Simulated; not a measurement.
# N₂ (triplet): one geometry, many settings at distance N1–N2 = 1.120 Å

What do other methods and options give for N₂ (triplet) at this geometry, and how long do they take?

Computed with an electronic-structure code, Gaussian basis. Level: the settings change from run to run.

36 further runs of the same task are left out: 4 for a known fault of the program, 23 that didn't finish, 9 set aside as unsound or not needed. Runs told in other sessions of the task aren't counted.

### 1 What is computed

The geometry derives from a PBE0/def2-TZVP stationary point (not a proven minimum). One bond is set to the value named and the two fragments are kept rigid.

2 atoms, charge 0, spin multiplicity 3.

Atoms are counted from 1 here; the program's logs count them from 0.

Bond lengths: N1–N2 1.120 Å.

As a file:

```xyz
2
N2
N     0.0000    0.0000    0.0000
N     0.0000    0.0000    1.1200
```

### 2 MP2 on ROHF/aug-cc-pVDZ

Input file in.yaml:

```yaml
crystal:
  periodic: [false, false, false]
  atoms:
    - {symbol: N, position_ang: [0.000000, 0.000000, 0.000000]}
    - {symbol: N, position_ang: [0.000000, 0.000000, 1.120000]}
basis:
  gaussian: {orbitals: aug-cc-pVDZ}
magnetization: {spin_polarized: false, initial_magnetization: 2}
correlation: {method: mp2, electrons: outside_noble_gas}
output: {forces: true}
```

Started as:

```bash
$ dft run in.yaml --threads 1 --pin off --events-out ev --progress --plain --max-ram 2393MiB
```

The log of the run:

```text
Functional definition: HF
  name "HF"
  cite "Fock, Z. Phys. 61, 126 (1930) doi:10.1007/BF01340294"
  parent pbe
  exchange = exact_x
  correlation = 0
462 factors; integrals over basis functions are off by at most 6.6e-4 eV
mean field evaluation 1: about -2956.7506 eV, gradient 7.5e0 eV
mean field evaluation 2: about -2956.7555 eV, gradient 7.5e0 eV
mean field evaluation 4: about -2957.0245 eV, gradient 8.9e-1 eV
mean field evaluation 8: about -2957.0284 eV, gradient 7.3e-5 eV
mean field evaluation 16: about -2957.0284 eV, gradient 9.9e-6 eV
mean field evaluation 32: about -2958.6166 eV, gradient 2.3e-6 eV
mean field evaluation 64: about -2957.4758 eV, gradient 2.8e-6 eV
mean field evaluation 96: about -2957.4765 eV, gradient 6.0e-3 eV
mean field -2958.61662171 eV, -108.7271554253 hartree, gradient 3.9e-7 eV, S^2 2.000000; 12 other end points of the search recorded, 0 dependent functions left out
mean field evaluation 128: about -2957.5065 eV, gradient 1.0e0 eV
mean field evaluation 160: about -2958.6209 eV, gradient 4.4e0 eV
2 core orbitals not correlated: weight in the atoms' cores, before any rotation towards them, 1.000 or more for the frozen orbitals, at most 0.000 for the correlated occupied ones
reference -2958.61662171 eV, -108.7271554253 hartree; 6, 4 occupied and 38, 40 virtual orbitals, 462 factors
second order -6.47936293 eV of doubles, -0.15915614 eV of singles
the calculation of the forces begins
Total energy: -2965.25514077 eV, -108.9711165013 hartree
Atom 0 at     0.000000     0.000000     0.000000 Å, force    -0.000000     0.000000   -19.431171 eV/Å
Atom 1 at     0.000000     0.000000     1.120000 Å, force     0.000000    -0.000000    19.431171 eV/Å
Dipole moment:     0.000000    -0.000000    -0.000000 e Å
```

Run time: 1.4 s. Hardware: 1 thread of Arm Neoverse V1, shared host.

### 3 BCCD on UHF/def2-SVPD

Input file in.yaml:

```yaml
crystal:
  periodic: [false, false, false]
  atoms:
    - {symbol: N, position_ang: [0.000000, 0.000000, 0.000000]}
    - {symbol: N, position_ang: [0.000000, 0.000000, 1.120000]}
basis:
  gaussian: {orbitals: def2-SVPD, fitting: {mean_field: def2-universal-jkfit}}
magnetization: {spin_polarized: true, initial_magnetization: 2}
correlation: {method: bccd, electrons: all, diis_vectors: 2}
accuracy: high
output: {forces: true}
```

Same command.

The log of the run, shortened:

```text
Functional definition: HF
  name "HF"
  cite "Fock, Z. Phys. 61, 126 (1930) doi:10.1007/BF01340294"
  parent pbe
[...]
154 factors; integrals over basis functions are off by at most 2.3e-1 eV
[...]
mean field -2955.98207870 eV, -108.6303377557 hartree, gradient 1.5e-8 eV, S^2 2.012878; 9 other end points of the search recorded, 0 dependent functions left out
determinant -2955.98207870 eV, -108.6303377557 hartree, with singles and doubles -2963.32167473 eV, -108.9000629348 hartree
determinant -2954.81493111 eV, -108.5874458727 hartree, with singles and doubles -2962.19794715 eV, -108.8587667078 hartree
determinant -2954.51764956 eV, -108.5765209772 hartree, with singles and doubles -2963.13955175 eV, -108.8933700387 hartree
determinant -2955.98207870 eV, -108.6303377557 hartree, with singles and doubles -2963.33162735 eV, -108.9004286867 hartree
[...]
determinant -2955.98207870 eV, -108.6303377557 hartree, with singles and doubles -2963.34036749 eV, -108.9007498811 hartree
determinant -2954.51764956 eV, -108.5765209772 hartree, with singles and doubles -2963.14830993 eV, -108.8936918959 hartree
reference -2955.98207870 eV, -108.6303377557 hartree; 8, 6 occupied and 32, 34 virtual orbitals, 154 factors
second order -6.55250064 eV of doubles, -0.00000000 eV of singles
cycle   1  -7.34874578 eV  change    9.5e-3 eV  update   1.4e-3
[...]
cycle  33  -7.35370332 eV  change   6.8e-10 eV  update  2.1e-10
WARN: the results are in doubt because among natural orbitals full CI differs from the method by -0.149 eV
[...]
Total energy: -2963.33578202 eV, -108.9005813681 hartree
Atom 0 at     0.000000     0.000000     0.000000 Å, force     0.000000    -0.000000   -18.533055 eV/Å
Atom 1 at     0.000000     0.000000     1.120000 Å, force    -0.000000     0.000000    18.533055 eV/Å
Dipole moment:     0.000000    -0.000000     0.000000 e Å
In doubt: among natural orbitals full CI differs from the method by -0.149 eV
```

Run time: 7 s. Hardware: 1 thread of Arm Neoverse V1, shared host.

From the report: ⟨S²⟩ of the determinant 2.013 (pure triplet: 2.00); correlation -7.3537 eV; largest double amplitude 0.19. Mind the lines of doubt at the end of the log.

### 4 CCSDT(Q) on UHF/cc-pVDZ

Input file in.yaml:

```yaml
crystal:
  periodic: [false, false, false]
  atoms:
    - {symbol: N, position_ang: [0.000000, 0.000000, 0.000000]}
    - {symbol: N, position_ang: [0.000000, 0.000000, 1.120000]}
basis:
  gaussian: {orbitals: cc-pVDZ}
magnetization: {spin_polarized: true, initial_magnetization: 2}
correlation: {method: ccsdt_q, electrons: outside_noble_gas}
```

Same command.

The log of the run, shortened:

```text
Functional definition: HF
  name "HF"
  cite "Fock, Z. Phys. 61, 126 (1930) doi:10.1007/BF01340294"
  parent pbe
[...]
488 factors; integrals over basis functions are off by at most 5.8e-8 eV
[...]
mean field -2958.61496497 eV, -108.7270945412 hartree, gradient 1.9e-6 eV, S^2 2.010231; 10 other end points of the search recorded, 0 dependent functions left out
determinant -2958.61496497 eV, -108.7270945412 hartree, with singles and doubles -2965.52501850 eV, -108.9810343247 hartree
determinant -2957.45572361 eV, -108.6844932073 hartree, with singles and doubles -2964.39392562 eV, -108.9394674282 hartree
determinant -2957.24946685 eV, -108.6769134111 hartree, with singles and doubles -2965.39364717 eV, -108.9762065173 hartree
determinant -2958.61496497 eV, -108.7270945412 hartree, with singles and doubles -2965.52924385 eV, -108.9811896035 hartree
determinant -2957.24946685 eV, -108.6769134111 hartree, with singles and doubles -2965.39402742 eV, -108.9762204915 hartree
2 core orbitals not correlated: weight in the atoms' cores, before any rotation towards them, 1.000 or more for the frozen orbitals, at most 0.000 for the correlated occupied ones
reference -2958.61496497 eV, -108.7270945412 hartree; 6, 4 occupied and 20, 22 virtual orbitals, 488 factors
second order -6.10584241 eV of doubles, -0.00000000 eV of singles
cycle   1  -6.56537557 eV  change   -4.6e-1 eV  update   6.0e-2
[...]
cycle  20  -7.56449243 eV  change   -1.1e-6 eV  update   1.3e-7
perturbative correction -0.10130534 eV, -0.0037229024 hartree
WARN: these amplitudes may be one of several solutions (largest doubles amplitude 0.90, level shift 0.00 eV)
Total energy: -2966.28076273 eV, -109.0088074129 hartree
```

Wall time 7 s (1 thread of Arm Neoverse V1, shared host).

From the report: ⟨S²⟩ of the determinant 2.010 (pure triplet: 2.00); correlation -7.6658 eV; T1 0.010; largest double amplitude 0.90. The report flags that the cluster equations may have other roots.

### 5 BCCD on UHF/def2-SVP

Input file in.yaml:

```yaml
crystal:
  periodic: [false, false, false]
  atoms:
    - {symbol: N, position_ang: [0.000000, 0.000000, 0.000000]}
    - {symbol: N, position_ang: [0.000000, 0.000000, 1.120000]}
basis:
  gaussian: {orbitals: def2-SVP}
magnetization: {spin_polarized: true, initial_magnetization: 2}
correlation: {method: bccd, electrons: valence}
```

The command is unchanged.

The log of the run, shortened:

```text
Functional definition: HF
  name "HF"
  cite "Fock, Z. Phys. 61, 126 (1930) doi:10.1007/BF01340294"
  parent pbe
[...]
284 factors; integrals over basis functions are off by at most 1.4e-3 eV
[...]
mean field -2955.85473754 eV, -108.6256580543 hartree, gradient 2.5e-6 eV, S^2 2.009478; 10 other end points of the search recorded, 0 dependent functions left out
determinant -2955.85473754 eV, -108.6256580543 hartree, with singles and doubles -2962.80502837 eV, -108.8810765311 hartree
determinant -2954.69391979 eV, -108.5829987887 hartree, with singles and doubles -2961.65971878 eV, -108.8389871802 hartree
determinant -2954.41904594 eV, -108.5728973610 hartree, with singles and doubles -2962.60823662 eV, -108.8738445676 hartree
determinant -2955.85473754 eV, -108.6256580543 hartree, with singles and doubles -2962.80935716 eV, -108.8812356115 hartree
determinant -2954.41904594 eV, -108.5728973610 hartree, with singles and doubles -2962.60871943 eV, -108.8738623107 hartree
2 core orbitals not correlated: weight in the atoms' cores, before any rotation towards them, 1.000 or more for the frozen orbitals, at most 0.000 for the correlated occupied ones
reference -2955.85473754 eV, -108.6256580543 hartree; 6, 4 occupied and 20, 22 virtual orbitals, 284 factors
second order -6.15761379 eV of doubles, -0.00000000 eV of singles
cycle   1  -6.94708030 eV  change    7.5e-3 eV  update   1.9e-3
[...]
cycle   8  -6.95119913 eV  change    2.9e-6 eV  update   4.1e-6
WARN: the results are in doubt because among natural orbitals full CI differs from the method by -0.153 eV
Total energy: -2962.80593667 eV, -108.8811099106 hartree
In doubt: among natural orbitals full CI differs from the method by -0.153 eV
```

It took 1.3 s on 1 thread of Arm Neoverse V1, shared host.

From the report: ⟨S²⟩ of the determinant 2.009 (pure triplet: 2.00); correlation -6.9512 eV; largest double amplitude 0.21. The program marks this result as in doubt; its last lines say why.

### 6 MRCISD+Q(relaxed)(6,7)/cc-pVDZ

Input file in.yaml:

```yaml
crystal:
  periodic: [false, false, false]
  atoms:
    - {symbol: N, position_ang: [0.000000, 0.000000, 0.000000]}
    - {symbol: N, position_ang: [0.000000, 0.000000, 1.120000]}
basis:
  gaussian: {orbitals: cc-pVDZ}
magnetization: {spin_polarized: false, initial_magnetization: 2}
correlation: {method: fic_mrcisd_q_relaxed, electrons: valence, active_space: {window: {electrons: 6, orbitals: 7}}}
```

Launched as before.

The log of the run, shortened:

```text
Functional definition: HF
  name "HF"
  cite "Fock, Z. Phys. 61, 126 (1930) doi:10.1007/BF01340294"
  parent pbe
[...]
276 factors; integrals over basis functions are off by at most 5.5e-4 eV
[...]
mean field -2958.39840376 eV, -108.7191360637 hartree, gradient 2.7e-6 eV, S^2 2.000000; 10 other end points of the search recorded, 0 dependent functions left out
reference -2958.39840376 eV, -108.7191360637 hartree; 8, 6 occupied and 20, 22 virtual orbitals, 276 factors
state -2960.89739482 eV, -108.8109722914 hartree
contracted CI cycle   1: correlation -0.00000000 eV, -0.0000000000 hartree, residual 2.23e1 eV
contracted CI cycle   2: correlation -4.86605753 eV, -0.1788243160 hartree, residual 3.99e0 eV
contracted CI cycle   3: correlation -5.03425584 eV, -0.1850054897 hartree, residual 1.22e0 eV
contracted CI cycle   4: correlation -5.05012504 eV, -0.1855886722 hartree, residual 4.79e-1 eV
[...]
contracted CI cycle   8: correlation -5.07205893 eV, -0.1863947279 hartree, residual 1.13e-2 eV
contracted CI cycle   9: correlation -5.07206069 eV, -0.1863947924 hartree, residual 5.08e-3 eV
contracted CI cycle  10: correlation -5.07206121 eV, -0.1863948116 hartree, residual 3.24e-3 eV
contracted CI cycle  11: correlation -5.07206145 eV, -0.1863948204 hartree, residual 2.04e-3 eV
contracted CI cycle  12: correlation -5.07206151 eV, -0.1863948225 hartree, residual 7.59e-4 eV
state -2960.88372932 eV, -108.8104700933 hartree; corrected -2966.25301871 eV, -109.0077878391 hartree
state -2960.88372932 eV, -108.8104700933 hartree; corrected -2966.25301871 eV, -109.0077878391 hartree
the orbitals are reached from a further start. From the first start the search ends at -2960.89738840 eV, -108.8109720554 hartree
WARN: the results are in doubt because another end's mean lies 0.014 eV lower, and its corrected mean 0.006 eV higher
Total energy: -2966.25301871 eV, -109.0077878391 hartree
In doubt: another end's mean lies 0.014 eV lower, and its corrected mean 0.006 eV higher
```

Wall time 10 s (1 thread of Arm Neoverse V1, shared host).

From the report: 308 determinants; active occupations 1.98, 1.47, 1.45, 0.54, 0.52, 0.02, 0.00. Mind the lines of doubt at the end of the log.

(Continued in part 2 of 2.)
